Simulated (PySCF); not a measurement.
CH₄S, triplet, at the geometry of the source list (a higher spin typed on purpose: for a closed-shell molecule this is an excited state) (in this run its highest filled SCF level lies above zero, so its values depend strongly on the basis, on diffuse functions most of all), atoms displaced at random by about 0.08 Å a coordinate; DF-PBE0/STO-3G, gradient (PySCF).

The PySCF input:
```python
from pyscf import gto, scf, dft

mol = gto.M(
    atom='''
C    -0.38195869   -0.08867344   -0.00739398
S     1.05308575    0.71490446   -0.11004067
H    -0.65007291   -0.42208742    0.99475958
H    -1.39386685    0.84189505    0.06157899
H    -0.59073952   -0.77609888   -0.77541778
H     1.97221506   -0.29459852    0.14031987
''',
    basis='sto-3g',
    spin=2,
    verbose=4,
)

mf = dft.UKS(mol)
mf.xc = 'pbe0'
mf = mf.density_fit(auxbasis='def2-universal-jkfit')
mf.kernel()
g = mf.nuc_grad_method()
grad = g.kernel()
```

The log (banner, timings and long lists left out):

```
PySCF version 2.14.0

[INPUT] verbose = 4
[INPUT] num. atoms = 6
[INPUT] num. electrons = 26
[INPUT] charge = 0
[INPUT] spin (= nelec alpha-beta = 2S) = 2
[INPUT] symmetry False subgroup None
[INPUT] Mole.unit = angstrom
[INPUT] Symbol           X                Y                Z      unit          X                Y                Z       unit  Magmom
[INPUT]  1 C     -0.381958690000  -0.088673440000  -0.007393980000 AA   -0.721797314998  -0.167568516123  -0.013972597171 Bohr   0.0
[INPUT]  2 S      1.053085750000   0.714904460000  -0.110040670000 AA    1.990043653182   1.350973634630  -0.207946728864 Bohr   0.0
[INPUT]  3 H     -0.650072910000  -0.422087420000   0.994759580000 AA   -1.228459760899  -0.797629624424   1.879823165987 Bohr   0.0
[INPUT]  4 H     -1.393866850000   0.841895050000   0.061578990000 AA   -2.634026600610   1.590951070127   0.116367426127 Bohr   0.0
[INPUT]  5 H     -0.590739520000  -0.776098880000  -0.775417780000 AA   -1.116335903757  -1.466614328782  -1.465327236318 Bohr   0.0
[INPUT]  6 H      1.972215060000  -0.294598520000   0.140319870000 AA    3.726946322143  -0.556710519502   0.265166124135 Bohr   0.0

nuclear repulsion = 58.643411249141
number of shells = 12
number of NR pGTOs = 54
number of NR cGTOs = 18
basis = sto-3g
ecp = {}

******** <class 'pyscf.df.df_jk.DFUKS'> ********
method = DFUKS
initial guess = minao
damping factor = 0
level_shift factor = 0
DIIS = <class 'pyscf.scf.diis.CDIIS'>
diis_start_cycle = 1
diis_space = 8
diis_damp = 0
SCF conv_tol = 1e-09
SCF conv_tol_grad = None
SCF max_cycles = 50
direct_scf = False
number electrons alpha = 14  beta = 12
XC library pyscf.dft.libxc version 7.1.2
    S. Lehtola, C. Steigemann, M. J. T. Oliveira, and M. A. L. Marques,  SoftwareX 7, 1–5 (2018)
XC functionals = pbe0
    C. Adamo and V. Barone,  J. Chem. Phys. 110, 6158 (1999)
    M. Ernzerhof and G. E. Scuseria,  J. Chem. Phys. 110, 5029 (1999)
radial grids:
    Treutler-Ahlrichs [JCP 102, 346 (1995); DOI:10.1063/1.469408] (M4) radial grids

becke partition: Becke, JCP 88, 2547 (1988); DOI:10.1063/1.454033
pruning grids: <function nwchem_prune>
grids dens level: 3
symmetrized grids: False
atomic radii adjust function: <function treutler_atomic_radii_adjust>
small_rho_cutoff = 0
Set gradient conv threshold to 3.16228e-05
tot grids = 72232
******** <class 'pyscf.df.df.DF'> ********
auxbasis = def2-universal-jkfit
init E= -433.442300137997

cycle= 1 E= -433.240986230244  delta_E= 0.201  |g|= 0.175  |ddm|= 2.55

cycle= 2 E= -433.190630498217  delta_E= 0.0504  |g|= 0.294  |ddm|= 1.81

cycle= 3 E= -433.282584470096  delta_E= -0.092  |g|= 0.0295  |ddm|= 0.96

cycle= 4 E= -433.284297080774  delta_E= -0.00171  |g|= 0.0213  |ddm|= 0.136

cycle= 5 E= -433.284659789609  delta_E= -0.000363  |g|= 0.0133  |ddm|= 0.102

cycle= 6 E= -433.284865493978  delta_E= -0.000206  |g|= 0.00418  |ddm|= 0.0312

cycle= 7 E= -433.284886629527  delta_E= -2.11e-05  |g|= 0.000685  |ddm|= 0.016

cycle= 8 E= -433.284887337896  delta_E= -7.08e-07  |g|= 0.000152  |ddm|= 0.00289

cycle= 9 E= -433.284887411435  delta_E= -7.35e-08  |g|= 5.99e-05  |ddm|= 0.0013

cycle= 10 E= -433.284887419152  delta_E= -7.72e-09  |g|= 3.49e-05  |ddm|= 0.000369

cycle= 11 E= -433.284887421234  delta_E= -2.08e-09  |g|= 2.47e-06  |ddm|= 0.000175

cycle= 12 E= -433.284887421258  delta_E= -2.39e-11  |g|= 1.07e-06  |ddm|= 1.86e-05

Extra cycle  E= -433.284887421263  delta_E= -4.77e-12  |g|= 9.68e-07  |ddm|= 9.17e-06
converged SCF energy = -433.284887421263  <S^2> = 2.0092395  2S+1 = 3.0061534

******** <class 'pyscf.df.grad.uks.Gradients'> for <class 'pyscf.df.df_jk.DFUKS'> ********
unit = Eh/Bohr
grid_response = False
--------------- DFUKS gradients ---------------
         x                y                z
0 C     0.0874794619    -0.0571485362    -0.0415665894
1 S     0.0598318362    -0.1678134764     0.0418585878
2 H    -0.0107467269     0.0237276684    -0.0085295488
3 H    -0.0159424706     0.0297717955     0.0184124487
4 H     0.0106117312     0.0272368136     0.0254903929
5 H    -0.1312242724     0.1442304532    -0.0356598448
----------------------------------------------
```
